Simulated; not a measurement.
In LDA (plane waves, PAW), BN in the zinc blende structure (F-43m) relaxes to a = 3.580 Å. B has 4 nearest neighbours from 1.55 Å (tetrahedral); N has 4 nearest neighbours from 1.55 Å (tetrahedral). Its formation energy from the elements is -1524 meV/atom, with no fitted shifts.

It is gapped at this level: 4.39 eV (indirect). The valence maximum lies at Γ and the conduction minimum at X (3 equivalent valleys). The electron mass is 0.30, 0.30, 0.90 mₑ (principal values).

The bulk modulus is 401 GPa. The relaxed-ion elastic constants in GPa are C11 = 824, C12 = 190, C44 = 475. The elastic constants imply a Debye temperature near 1930 K. Perturbation theory gives ε∞ = 4.57. Letting the ions move raises it to ε0 = 6.74. Born charges are B +1.88, N -1.88 e. The phonon dispersion is stable (no imaginary branch). Without the LO–TO term the highest mode at Γ lies at 1067 cm^-1.

Measured, for comparison: gap (eV) 6.20 [room temperature; 300 K; as given in arXiv:1206.3780] against 4.39; a (Å) 3.593 [static lattice; 0 K; as given in Tamar Goldzak, Xiao Wang, Hong-Zhou Ye et al., The Journal of Chemical Physics (2022), arXiv:2208.04865] against 3.580; B₀ (GPa) 410 [static lattice; 0 K; as given in Daniel Mejia-Rodriguez, S. B. Trickey, Physical review. B. (2018), arXiv:1807.09216] against 401. The calculation is for a static lattice.

The LDA relaxation kept the symmetry of its start. The references are the lowest solids computed at this level, not always the standard phases (solids in place of the gases).

Potentials: the earlier of the program's two PAW sets. The files were generated under PBE; for other functionals the program regenerates the frozen cores, and for LDA and PBEsol the local potential too.
